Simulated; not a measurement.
# C₂HAl (triplet): correlated methods under varied settings

What do other methods and options give for C₂HAl (triplet) at this geometry, and how long do they take?

Method: the settings change from run to run; program: unnamed code, Gaussian basis.

18 further runs of the same task are left out: 8 that didn't finish, 10 set aside as unsound or not needed. Runs told in other sessions of the task aren't counted.

**1. The system**

The geometry is a PBE0/def2-TZVP stationary point (not a proven minimum) of the parent state, kept for this charge and spin.

4 atoms, charge 0, spin multiplicity 3.

Atoms are counted from 1 here; the program's logs count them from 0.

Bond lengths: Al1–C3 1.968 Å, C2–C3 1.216 Å, C2–H4 1.067 Å. Angles: C3–C2–H4 180.0°, Al1–C3–C2 180.0°.

Coordinates:

```xyz
4
charge 0, multiplicity 3
Al    0.00000    0.00000    2.35058
C     0.00000    0.00000   -0.83293
C     0.00000    0.00000    0.38277
H     0.00000    0.00000   -1.90043
```

**2. NEVPT4(SD)(8,6)/STO-3G**

The input, in.yaml:

```yaml
crystal:
  periodic: [false, false, false]
  atoms:
    - {symbol: Al, position_ang: [0.000000, 0.000000, 2.350575]}
    - {symbol: C, position_ang: [0.000000, 0.000000, -0.832925]}
    - {symbol: C, position_ang: [0.000000, 0.000000, 0.382775]}
    - {symbol: H, position_ang: [0.000000, 0.000000, -1.900425]}
basis:
  gaussian: {orbitals: STO-3G}
magnetization: {spin_polarized: false, initial_magnetization: 2}
correlation: {method: fic_nevpt4_sd, electrons: valence, active_space: {window: {electrons: 8, orbitals: 6}}}
```

Run with:

```sh
> dft run in.yaml --threads 1 --pin off --events-out ev --progress --plain --max-ram 2393MiB
```

Output:

```text
Functional definition: HF
  name "HF"
  cite "Fock, Z. Phys. 61, 126 (1930) doi:10.1007/BF01340294"
  parent pbe
  exchange = exact_x
  correlation = 0
240 factors; integrals over basis functions are off by at most 2.3e-5 eV
mean field evaluation 1: about -8543.5789 eV, gradient 2.0e1 eV
mean field evaluation 2: about -8543.6104 eV, gradient 2.0e1 eV
mean field evaluation 4: about -8548.0389 eV, gradient 4.7e0 eV
mean field evaluation 8: about -8548.8023 eV, gradient 6.5e-2 eV
mean field evaluation 16: about -8548.8010 eV, gradient 1.6e-2 eV
mean field evaluation 32: about -8546.4814 eV, gradient 1.5e0 eV
mean field evaluation 64: about -8546.4888 eV, gradient 1.3e-6 eV
mean field -8548.80083495 eV, -314.1626360990 hartree, gradient 1.2e-6 eV, S^2 2.000000; 5 other end points of the search recorded, 0 dependent functions left out
reference -8548.80083495 eV, -314.1626360990 hartree; 14, 12 occupied and 6, 8 virtual orbitals, 240 factors
state -8549.78070306 eV, -314.1986455880 hartree
state -8549.78070306 eV, -314.1986455880 hartree; corrected -8553.39791723 eV, -314.3315757570 hartree
Total energy: -8553.39791723 eV, -314.3315757570 hartree
```

It took 1 s on 1 thread of Arm Neoverse V1, shared host.

From the report: 56 determinants; active occupations 2.00, 2.00, 1.92, 1.00, 1.00, 0.08.

**3. MP2 on ROHF/6-31G**

Edit in.yaml of step 2 so:

```diff
@@ -8,4 +8,5 @@
 basis:
-  gaussian: {orbitals: STO-3G}
+  gaussian: {orbitals: 6-31G}
 magnetization: {spin_polarized: false, initial_magnetization: 2}
-correlation: {method: fic_nevpt4_sd, electrons: valence, active_space: {window: {electrons: 8, orbitals: 6}}}
+correlation: {method: mp2, electrons: outside_noble_gas}
+accuracy: high
```

Launched as before.

Output, shortened:

```text
Functional definition: HF
  name "HF"
  cite "Fock, Z. Phys. 61, 126 (1930) doi:10.1007/BF01340294"
  parent pbe
[...]
733 factors; integrals over basis functions are off by at most 3.6e-9 eV
[...]
mean field -8654.64297495 eV, -318.0522630016 hartree, gradient 1.5e-8 eV, S^2 2.000000; 3 other end points of the search recorded, 0 dependent functions left out
[...]
7 core orbitals not correlated: weight in the atoms' cores, before any rotation towards them, 1.000 or more for the frozen orbitals, at most 0.000 for the correlated occupied ones
reference -8654.64297495 eV, -318.0522630016 hartree; 7, 5 occupied and 19, 21 virtual orbitals, 733 factors
second order -5.22026287 eV of doubles, -0.00903719 eV of singles
Total energy: -8659.87227501 eV, -318.2444362343 hartree
```

It took 1 s on 1 thread of Arm Neoverse V1, shared host.

**4. BCCD(T)/6-31G***

The input, in.yaml:

```yaml
crystal:
  periodic: [false, false, false]
  atoms:
    - {symbol: Al, position_ang: [0.000000, 0.000000, 2.350575]}
    - {symbol: C, position_ang: [0.000000, 0.000000, -0.832925]}
    - {symbol: C, position_ang: [0.000000, 0.000000, 0.382775]}
    - {symbol: H, position_ang: [0.000000, 0.000000, -1.900425]}
basis:
  gaussian: {orbitals: "6-31G*", point_charges: [{charge: -0.50, position_ang: [3.600, 0.376, 0.629]}]}
magnetization: {spin_polarized: true, initial_magnetization: 2}
hamiltonian: {xc: {name: r2SCAN}}
correlation: {method: bccd_t, electrons: outside_noble_gas, diis_vectors: 4}
scf: {lower_state_search: light}
```

The command is unchanged.

Output, shortened:

```text
Functional definition: r2SCAN
  name "r2SCAN"
  cite "Furness, Kaplan, Ning, Perdew & Sun, J. Phys. Chem. Lett. 11, 8208 (2020) doi:10.1021/acs.jpclett.0c02405"
  cite "Furness, Kaplan, Ning, Perdew & Sun, J. Phys. Chem. Lett. 11, 9248 (2020) doi:10.1021/acs.jpclett.0c03077"
  parent r2scan
[...]
485 factors; integrals over basis functions are off by at most 6.7e-4 eV
[...]
mean field -8679.89996587 eV, -318.9804402981 hartree, gradient 5.2e-6 eV, S^2 2.005432; 3 other end points of the search recorded, 0 dependent functions left out
7 core orbitals not correlated: weight in the atoms' cores, before any rotation towards them, 1.000 or more for the frozen orbitals, at most 0.000 for the correlated occupied ones
reference -8655.13303923 eV, -318.0702725318 hartree; 7, 5 occupied and 37, 39 virtual orbitals, 485 factors
second order -7.77027927 eV of doubles, -0.25590609 eV of singles
cycle   1  -7.72727621 eV  change    3.0e-1 eV  update   8.7e-2
[...]
cycle  14  -8.09536919 eV  change   -4.2e-6 eV  update   1.0e-5
perturbative correction -0.40831358 eV, -0.0150052474 hartree
Total energy: -8663.63672200 eV, -318.3827771097 hartree
```

Run time: 9 s. Hardware: 1 thread of Arm Neoverse V1, shared host.

From the report: ⟨S²⟩ of the determinant 2.005 (pure triplet: 2.00); correlation -8.5037 eV; largest double amplitude 0.08.

**5. CCSD(T)/cc-pVDZ**

The input, in.yaml:

```yaml
crystal:
  periodic: [false, false, false]
  atoms:
    - {symbol: Al, position_ang: [0.000000, 0.000000, 2.350575]}
    - {symbol: C, position_ang: [0.000000, 0.000000, -0.832925]}
    - {symbol: C, position_ang: [0.000000, 0.000000, 0.382775]}
    - {symbol: H, position_ang: [0.000000, 0.000000, -1.900425]}
basis:
  gaussian: {orbitals: cc-pVDZ}
magnetization: {spin_polarized: true, initial_magnetization: 2}
hamiltonian: {xc: {name: PBE}}
correlation: {method: ccsd_t, electrons: valence}
scf: {lower_state_search: light}
```

Same command.

Output, shortened:

```text
Functional definition: PBE
  name "PBE"
  cite "Perdew, Burke & Ernzerhof, Phys. Rev. Lett. 77, 3865 (1996) doi:10.1103/PhysRevLett.77.3865"
  parent pbe
[...]
492 factors; integrals over basis functions are off by at most 1.3e-3 eV
[...]
mean field -8675.93904406 eV, -318.8348791066 hartree, gradient 8.5e-7 eV, S^2 2.002556; 8 other end points of the search recorded, 0 dependent functions left out
7 core orbitals not correlated: weight in the atoms' cores, before any rotation towards them, 1.000 or more for the frozen orbitals, at most 0.000 for the correlated occupied ones
reference -8655.42193591 eV, -318.0808892892 hartree; 7, 5 occupied and 37, 39 virtual orbitals, 492 factors
second order -7.98423388 eV of doubles, -0.40647826 eV of singles
cycle   1  -8.03976050 eV  change    3.5e-1 eV  update   8.7e-2
[...]
cycle  11  -8.43492941 eV  change   -1.1e-5 eV  update   1.2e-5
perturbative correction -0.41477778 eV, -0.0152428024 hartree
Total energy: -8664.27164311 eV, -318.4061100301 hartree
```

It took 8.5 s on 1 thread of Arm Neoverse V1, shared host.

From the report: ⟨S²⟩ of the determinant 2.003 (pure triplet: 2.00); correlation -8.8497 eV; T1 0.027; largest double amplitude 0.08. The orbitals are Kohn-Sham ones, so correlation energy and T1 don't compare with those on Hartree-Fock orbitals.

**6. HF (ROHF)/cc-pVDZ**

Edit in.yaml of step 5 so:

```diff
@@ -9,5 +9,5 @@
   gaussian: {orbitals: cc-pVDZ}
-magnetization: {spin_polarized: true, initial_magnetization: 2}
-hamiltonian: {xc: {name: PBE}}
-correlation: {method: ccsd_t, electrons: valence}
-scf: {lower_state_search: light}
+magnetization: {spin_polarized: false, initial_magnetization: 2}
+hamiltonian: {xc: hf}
+accuracy: high
+output: {orbitals: {seedname: orbitals}}
```

Same command.

Output:

```text
Functional definition: HF
  name "HF"
  cite "Fock, Z. Phys. 61, 126 (1930) doi:10.1007/BF01340294"
  parent pbe
  exchange = exact_x
  correlation = 0
1007 factors; integrals over basis functions are off by at most 3.5e-9 eV
mean field evaluation 1: about -8651.5426 eV, gradient 2.6e1 eV
mean field evaluation 2: about -8651.5482 eV, gradient 2.6e1 eV
mean field evaluation 4: about -8655.7642 eV, gradient 3.7e0 eV
mean field evaluation 8: about -8656.1097 eV, gradient 2.1e-1 eV
mean field evaluation 16: about -8656.0330 eV, gradient 2.6e0 eV
mean field evaluation 32: about -8653.6426 eV, gradient 5.8e0 eV
mean field -8656.10992944 eV, -318.1061725847 hartree, gradient 1.6e-8 eV, S^2 2.000000; 2 other end points of the search recorded, 0 dependent functions left out
reference -8656.10992944 eV, -318.1061725847 hartree; 14, 12 occupied and 37, 39 virtual orbitals, 1007 factors
Total energy: -8656.10992944 eV, -318.1061725847 hartree
```

It took 1.4 s on 1 thread of Arm Neoverse V1, shared host.

**7. CISD/cc-pVDZ**

Edit in.yaml of step 6 so:

```diff
@@ -10,4 +10,3 @@
 magnetization: {spin_polarized: false, initial_magnetization: 2}
-hamiltonian: {xc: hf}
-accuracy: high
-output: {orbitals: {seedname: orbitals}}
+correlation: {active_space: {ras: {orbitals: [5, 2, 37], electrons: 12, max_holes: 2, max_particles: 2}, fixed_orbitals: true}}
+scf: {lower_state_search: off}
```

Launched as before.

Output:

```text
Functional definition: HF
  name "HF"
  cite "Fock, Z. Phys. 61, 126 (1930) doi:10.1007/BF01340294"
  parent pbe
  exchange = exact_x
  correlation = 0
these checks for a lower state are left out or cut short: stability, starts, cluster_reference, orbital_swaps, neighbouring_geometries, increment
492 factors; integrals over basis functions are off by at most 1.3e-3 eV
mean field evaluation 1: about -8651.5434 eV, gradient 2.6e1 eV
mean field evaluation 2: about -8651.5482 eV, gradient 2.6e1 eV
mean field evaluation 4: about -8655.7648 eV, gradient 3.7e0 eV
mean field evaluation 8: about -8656.1097 eV, gradient 2.1e-1 eV
mean field -8656.10987359 eV, -318.1061705324 hartree, gradient 1.1e-6 eV, S^2 2.000000; 0 other end points of the search recorded, 0 dependent functions left out
reference -8656.10987359 eV, -318.1061705324 hartree; 14, 12 occupied and 37, 39 virtual orbitals, 492 factors
state -8663.30479042 eV, -318.3705788490 hartree
Total energy: -8663.30479042 eV, -318.3705788490 hartree
Checks for a lower state left out: stability, starts, cluster_reference, orbital_swaps, neighbouring_geometries, increment
```

Wall time 4.2 s (1 thread of Arm Neoverse V1, shared host).

From the report: 78,892 determinants.

**8. MP2 on UHF/STO-3G**

The input, in.yaml:

```yaml
crystal:
  periodic: [false, false, false]
  atoms:
    - {symbol: Al, position_ang: [0.000000, 0.000000, 2.350575]}
    - {symbol: C, position_ang: [0.000000, 0.000000, -0.832925]}
    - {symbol: C, position_ang: [0.000000, 0.000000, 0.382775]}
    - {symbol: H, position_ang: [0.000000, 0.000000, -1.900425]}
basis:
  gaussian: {orbitals: STO-3G}
magnetization: {spin_polarized: true, initial_magnetization: 2}
correlation: {method: mp2, electrons: valence}
output: {forces: true}
```

The command is unchanged.

Output, shortened:

```text
Functional definition: HF
  name "HF"
  cite "Fock, Z. Phys. 61, 126 (1930) doi:10.1007/BF01340294"
  parent pbe
[...]
240 factors; integrals over basis functions are off by at most 2.3e-5 eV
[...]
mean field -8548.85338329 eV, -314.1645672150 hartree, gradient 6.0e-6 eV, S^2 2.149046; 8 other end points of the search recorded, 0 dependent functions left out
7 core orbitals not correlated: weight in the atoms' cores, before any rotation towards them, 1.000 or more for the frozen orbitals, at most 0.000 for the correlated occupied ones
reference -8548.85338329 eV, -314.1645672150 hartree; 7, 5 occupied and 6, 8 virtual orbitals, 240 factors
second order -3.81394521 eV of doubles, -0.00000000 eV of singles
[...]
Total energy: -8552.66732850 eV, -314.3047271162 hartree
Atom 0 at     0.000000     0.000000     2.350575 Å, force    -0.000000    -0.000000    -0.915867 eV/Å
Atom 1 at     0.000000     0.000000    -0.832925 Å, force    -0.000000     0.000000    14.432330 eV/Å
Atom 2 at     0.000000     0.000000     0.382775 Å, force     0.000000    -0.000000   -13.064119 eV/Å
Atom 3 at     0.000000     0.000000    -1.900425 Å, force    -0.000000    -0.000000    -0.452343 eV/Å
Dipole moment:    -0.000000     0.000000     0.774440 e Å
```

It took 0.48 s on 1 thread of Arm Neoverse V1, shared host.

From the report: ⟨S²⟩ of the determinant 2.149 (pure triplet: 2.00).

**9. CCSD on UHF/cc-pVDZ**

Edit in.yaml of step 8 so:

```diff
@@ -8,5 +8,5 @@
 basis:
-  gaussian: {orbitals: STO-3G}
+  gaussian: {orbitals: cc-pVDZ}
 magnetization: {spin_polarized: true, initial_magnetization: 2}
-correlation: {method: mp2, electrons: valence}
+correlation: {method: ccsd, electrons: all}
 output: {forces: true}
```

Same command.

Output, shortened:

```text
Functional definition: HF
  name "HF"
  cite "Fock, Z. Phys. 61, 126 (1930) doi:10.1007/BF01340294"
  parent pbe
[...]
492 factors; integrals over basis functions are off by at most 1.3e-3 eV
[...]
mean field -8656.14331152 eV, -318.1073993536 hartree, gradient 2.4e-6 eV, S^2 2.025019; 10 other end points of the search recorded, 0 dependent functions left out
determinant -8656.14331152 eV, -318.1073993536 hartree, with singles and doubles -8664.26198042 eV, -318.4057549329 hartree
determinant -8653.96078382 eV, -318.0271929401 hartree, with singles and doubles -8661.86857076 eV, -318.3177987502 hartree
determinant -8653.95989502 eV, -318.0271602771 hartree, with singles and doubles -8661.86990142 eV, -318.3178476510 hartree
determinant -8653.51817423 eV, -318.0109273376 hartree, with singles and doubles -8661.41281037 eV, -318.3010498647 hartree
reference -8656.14331152 eV, -318.1073993536 hartree; 14, 12 occupied and 37, 39 virtual orbitals, 492 factors
second order -7.61002025 eV of doubles, -0.00000000 eV of singles
cycle   1  -8.11846634 eV  change    2.0e-4 eV  update   1.4e-3
[...]
cycle  11  -8.11886554 eV  change   -3.0e-7 eV  update   1.9e-7
[...]
Total energy: -8664.26217706 eV, -318.4057621591 hartree
Atom 0 at     0.000000     0.000000     2.350575 Å, force    -0.000000     0.000000    -0.772976 eV/Å
Atom 1 at     0.000000     0.000000    -0.832925 Å, force     0.000000    -0.000000    -1.604201 eV/Å
Atom 2 at     0.000000     0.000000     0.382775 Å, force     0.000000    -0.000000     2.810402 eV/Å
Atom 3 at     0.000000     0.000000    -1.900425 Å, force    -0.000000    -0.000000    -0.433225 eV/Å
Dipole moment:     0.000000    -0.000000     0.156547 e Å
```

Run time: 26 s. Hardware: 1 thread of Arm Neoverse V1, shared host; peak memory 0.26 GiB.

From the report: ⟨S²⟩ of the determinant 2.025 (pure triplet: 2.00); correlation -8.1189 eV; T1 0.017; largest double amplitude 0.08.

**10. CCSD/cc-pVDZ**

Edit in.yaml of step 9 so:

```diff
@@ -9,4 +9,5 @@
   gaussian: {orbitals: cc-pVDZ}
-magnetization: {spin_polarized: true, initial_magnetization: 2}
-correlation: {method: ccsd, electrons: all}
-output: {forces: true}
+magnetization: {spin_polarized: false, initial_magnetization: 2}
+hamiltonian: {xc: {name: PBE0}}
+correlation: {method: ccsd, electrons: valence}
+scf: {lower_state_search: light}
```

Same command.

Output, shortened:

```text
Functional definition: PBE0
  name "PBE0"
  cite "Adamo & Barone, J. Chem. Phys. 110, 6158 (1999) doi:10.1063/1.478522"
  cite "Perdew, Burke & Ernzerhof, Phys. Rev. Lett. 77, 3865 (1996) doi:10.1103/PhysRevLett.77.3865"
  parent pbe
[...]
492 factors; integrals over basis functions are off by at most 1.3e-3 eV
[...]
mean field -8676.67113728 eV, -318.8617830360 hartree, gradient 2.5e-6 eV, S^2 2.000000; 1 other end points of the search recorded, 0 dependent functions left out
[...]
7 core orbitals not correlated: weight in the atoms' cores, before any rotation towards them, 1.000 or more for the frozen orbitals, at most 0.000 for the correlated occupied ones
reference -8655.71903271 eV, -318.0918073951 hartree; 7, 5 occupied and 37, 39 virtual orbitals, 492 factors
second order -7.82575918 eV of doubles, -0.24589715 eV of singles
cycle   1  -7.83689983 eV  change    2.3e-1 eV  update   8.3e-2
[...]
cycle  10  -8.20278740 eV  change    2.1e-6 eV  update   1.3e-5
Total energy: -8663.92182011 eV, -318.3932542720 hartree
```

It took 5.5 s on 1 thread of Arm Neoverse V1, shared host.

From the report: correlation -8.2028 eV; T1 0.017; largest double amplitude 0.08. The orbitals are Kohn-Sham ones, so correlation energy and T1 don't compare with those on Hartree-Fock orbitals.

**11. The runs in one table**

Where basis and cores are those of an earlier UCCSDT(Q)/cc-pVDZ run (-8664.4392 eV), and the records show the same count of frozen orbitals and kind of state, the miss against it is given; a blank cell means that this couldn't be shown.

```csv
level,correlated,functions,energy (eV),from UCCSDT(Q) (meV),time
"NEVPT4(SD)(8,6)/STO-3G",valence,20,-8553.3979,,1 s
MP2 on ROHF/6-31G,outside noble gas,33,-8659.8723,,1 s
"BCCD(T)/6-31G* (beside a point charge, on r2SCAN orbitals)",outside noble gas,51,-8663.6367,,9 s
CCSD(T)/cc-pVDZ (on PBE orbitals),valence,51,-8664.2716,167.5,8.5 s
HF (ROHF)/cc-pVDZ,,51,-8656.1099,8329.3,1.4 s
CISD/cc-pVDZ,outside noble gas,51,-8663.3048,1134.4,4.2 s
MP2 on UHF/STO-3G,valence,20,-8552.6673,,0.48 s
CCSD on UHF/cc-pVDZ,all,51,-8664.2622,,26 s
CCSD/cc-pVDZ (on PBE0 orbitals),valence,51,-8663.9218,517.4,5.5 s
```

**12. What came out**

```
quantity                      value
    runs                          9
quickest  MP2 on UHF/STO-3G, 0.48 s
 slowest  CCSD on UHF/cc-pVDZ, 26 s
```

In words: Total energies in different bases, with other cores or another treatment of relativity can't be set against each other. CCSD on UHF/cc-pVDZ took 53 times as long as MP2 on UHF/STO-3G; the jobs differ in more than the method. Among the correlated runs with a miss given, it spans +168 to +1134 meV. Hartree-Fock, CASSCF and CASCI lack dynamic correlation by design. Cores frozen from Kohn-Sham orbitals shift the total energy.
